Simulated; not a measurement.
# BHO (singlet): one geometry, many settings at distance B1–H3 = 4.049 Å

Aim: run BHO (singlet) at one geometry under a spread of methods and options, and see what each costs and gives.

The runs use an electronic-structure code, Gaussian basis; the settings change from run to run.

27 further runs of the same task are left out: 4 for a known fault of the program, 2 for a mislabelled method, 16 that didn't finish, 5 set aside as unsound or not needed.

## 1. What is computed

The geometry derives from a PBE0/def2-TZVP stationary point (not a proven minimum). One bond is set to the value named and the two fragments are kept rigid.

3 atoms, charge 0, spin multiplicity 1.

Atoms are counted from 1 here; the program's logs count them from 0.

Bond lengths: B1–O2 1.198 Å.

## 2. CCSDT(Q)/B on UHF/STO-3G

Input file in.yaml:

```yaml
crystal:
  periodic: [false, false, false]
  atoms:
    - {symbol: B, position_ang: [0.000000, 0.000000, -0.950346]}
    - {symbol: O, position_ang: [0.000000, 0.000000, -2.148307]}
    - {symbol: H, position_ang: [0.000000, 0.000000, 3.098654]}
basis:
  gaussian: {orbitals: STO-3G}
magnetization: {spin_polarized: true, initial_magnetization: 0}
correlation: {method: ccsdt_q_b, electrons: all}
accuracy: high
scf: {omitted_lower_state_checks: [cluster_reference]}
```

Run with:

```console
$ dft run in.yaml --threads 1 --pin off --events-out ev --progress --plain --max-ram 2393MiB
```

Standard output (excerpt; [...] marks lines left out):

```text
Functional definition: HF
  name "HF"
  cite "Fock, Z. Phys. 61, 126 (1930) doi:10.1007/BF01340294"
  parent pbe
[...]
163 factors; integrals over basis functions are off by at most 2.0e-8 eV
[...]
mean field -2684.15460722 eV, -98.6408624301 hartree, gradient 2.2e-8 eV, S^2 1.183805; 9 other end points of the search recorded, 0 dependent functions left out
reference -2684.15460722 eV, -98.6408624301 hartree; 7, 7 occupied and 4, 4 virtual orbitals, 163 factors
second order -2.69724228 eV of doubles, -0.00000000 eV of singles
cycle   1  -2.69271964 eV  change    4.5e-3 eV  update   1.1e-1
[...]
cycle  43  -3.38340495 eV  change    1.5e-9 eV  update  6.0e-10
perturbative correction 0.02530139 eV, 0.0009298091 hartree
Total energy: -2687.51271078 eV, -98.7642704595 hartree
Checks for a lower state left out: cluster_reference
```

It took 4.2 s on 1 thread of Arm Neoverse V1, shared host.

From the report: ⟨S²⟩ of the determinant 1.184 (pure singlet: 0.00); correlation -3.3581 eV; T1 0.038; largest double amplitude 0.13. The determinant is far from a pure spin state, so its energy mixes those of several spin states (harmless only where they are near-degenerate, as at dissociation).

## 3. BCCD on RHF/def2-SVP

Input file in.yaml:

```yaml
crystal:
  periodic: [false, false, false]
  atoms:
    - {symbol: B, position_ang: [0.000000, 0.000000, -0.950346]}
    - {symbol: O, position_ang: [0.000000, 0.000000, -2.148307]}
    - {symbol: H, position_ang: [0.000000, 0.000000, 3.098654]}
basis:
  gaussian: {orbitals: def2-SVP}
magnetization: {spin_polarized: false}
hamiltonian: {pseudopotentials: {relativity: none}}
correlation: {method: bccd, electrons: outside_noble_gas}
```

Launched as before.

Standard output (excerpt; [...] marks lines left out):

```text
Functional definition: HF
  name "HF"
  cite "Fock, Z. Phys. 61, 126 (1930) doi:10.1007/BF01340294"
  parent pbe
[...]
326 factors; integrals over basis functions are off by at most 1.1e-3 eV
[...]
mean field -2714.58845610 eV, -99.7592857474 hartree, gradient 2.3e-6 eV, S^2 0.000000; 2 other end points of the search recorded, 0 dependent functions left out; unrestricted orbitals would lower it
determinant -2714.58845610 eV, -99.7592857474 hartree, with singles and doubles -2724.96973857 eV, -100.1407908416 hartree
determinant -2713.56042653 eV, -99.7215063578 hartree, with singles and doubles -2724.60509466 eV, -100.1273904252 hartree
determinant -2714.58845610 eV, -99.7592857474 hartree, with singles and doubles -2725.92834400 eV, -100.1760189415 hartree
determinant -2713.56042653 eV, -99.7215063578 hartree, with singles and doubles -2725.90537161 eV, -100.1751747218 hartree
[...]
unrestricted determinant -2719.54238432 eV, -99.9413392517 hartree, S^2 1.0532
2 core orbitals not correlated: weight in the atoms' cores, before any rotation towards them, 1.000 or more for the frozen orbitals, at most 0.000 for the correlated occupied ones
reference -2714.58845610 eV, -99.7592857474 hartree; 5, 5 occupied and 26, 26 virtual orbitals, 326 factors
second order -9.93368361 eV of doubles, -0.00000000 eV of singles
cycle   1  -11.36533508 eV  change   -2.5e-2 eV  update   7.5e-2
[...]
cycle  13  -11.29444189 eV  change    1.5e-6 eV  update   8.4e-7
WARN: the results are in doubt because among natural orbitals full CI differs from the method by -0.120 eV
Total energy: -2725.88289799 eV, -100.1743488313 hartree
In doubt: among natural orbitals full CI differs from the method by -0.120 eV
```

Wall time 0.99 s (1 thread of Arm Neoverse V1, shared host).

From the report: correlation -11.2944 eV; largest double amplitude 0.87. Mind the lines of doubt at the end of the log.

## 4. MRCISD+Q(relaxed)(10,6)/6-31G

Input file in.yaml:

```yaml
crystal:
  periodic: [false, false, false]
  atoms:
    - {symbol: B, position_ang: [0.000000, 0.000000, -0.950346]}
    - {symbol: O, position_ang: [0.000000, 0.000000, -2.148307]}
    - {symbol: H, position_ang: [0.000000, 0.000000, 3.098654]}
basis:
  gaussian: {orbitals: 6-31G}
correlation: {method: fic_mrcisd_q_relaxed, electrons: outside_noble_gas, active_space: {window: {electrons: 10, orbitals: 6}}}
```

Same command.

Standard output (excerpt; [...] marks lines left out):

```text
Functional definition: HF
  name "HF"
  cite "Fock, Z. Phys. 61, 126 (1930) doi:10.1007/BF01340294"
  parent pbe
[...]
233 factors; integrals over basis functions are off by at most 3.0e-4 eV
[...]
mean field -2715.07021256 eV, -99.7769899709 hartree, gradient 1.8e-6 eV, S^2 0.000000; 2 other end points of the search recorded, 0 dependent functions left out; unrestricted orbitals would lower it
reference -2715.07021256 eV, -99.7769899709 hartree; 7, 7 occupied and 13, 13 virtual orbitals, 233 factors
state -2720.25455699 eV, -99.9675111145 hartree
contracted CI cycle   1: correlation 0.00000000 eV, 0.0000000000 hartree, residual 1.98e1 eV
contracted CI cycle   2: correlation -4.26255146 eV, -0.1566458767 hartree, residual 3.59e0 eV
contracted CI cycle   3: correlation -4.53300220 eV, -0.1665847582 hartree, residual 1.64e0 eV
contracted CI cycle   4: correlation -4.57761379 eV, -0.1682242040 hartree, residual 5.46e-1 eV
contracted CI cycle   5: correlation -4.58332763 eV, -0.1684341837 hartree, residual 2.08e-1 eV
contracted CI cycle   6: correlation -4.58401994 eV, -0.1684596256 hartree, residual 8.69e-2 eV
contracted CI cycle   7: correlation -4.58417285 eV, -0.1684652449 hartree, residual 3.71e-2 eV
contracted CI cycle   8: correlation -4.58420034 eV, -0.1684662553 hartree, residual 1.43e-2 eV
contracted CI cycle   9: correlation -4.58420469 eV, -0.1684664149 hartree, residual 6.35e-3 eV
contracted CI cycle  10: correlation -4.58420586 eV, -0.1684664580 hartree, residual 3.29e-3 eV
contracted CI cycle  11: correlation -4.58420609 eV, -0.1684664665 hartree, residual 1.67e-3 eV
contracted CI cycle  12: correlation -4.58420614 eV, -0.1684664684 hartree, residual 5.49e-4 eV
state -2720.25455699 eV, -99.9675111145 hartree; corrected -2725.21348038 eV, -100.1497481880 hartree
Total energy: -2725.21348038 eV, -100.1497481880 hartree
```

Run time: 0.54 s. Hardware: 1 thread of Arm Neoverse V1, shared host.

From the report: 18 determinants; active occupations 2.00, 2.00, 2.00, 2.00, 1.06, 0.94.

## 5. All runs side by side

Where basis and cores are those of an earlier FCI/6-31G run (-2725.3421 eV), and the state is the same kind, the miss against it is given. † marks a result that the program doubts.

| level | correlated | functions | energy (eV) | from FCI (meV) | time |
| --- | --- | --- | --- | --- | --- |
| CCSDT(Q)/B on UHF/STO-3G | all | 11 | -2687.5127 |  | 4.2 s |
| BCCD on RHF/def2-SVP † | outside noble gas | 33 | -2725.8829 |  | 0.99 s |
| MRCISD+Q(relaxed)(10,6)/6-31G | outside noble gas | 20 | -2725.2135 | 128.6 | 0.54 s |

## 6. Outcome

| quantity | value |
| --- | --- |
| runs | 3 |
| quickest | MRCISD+Q(relaxed)(10,6)/6-31G, 0.54 s |
| slowest | CCSDT(Q)/B on UHF/STO-3G, 4.2 s |

Total energies in different bases, with other cores or another treatment of relativity can't be set against each other. CCSDT(Q)/B on UHF/STO-3G took 8 times as long as MRCISD+Q(relaxed)(10,6)/6-31G; the jobs differ in more than the method.
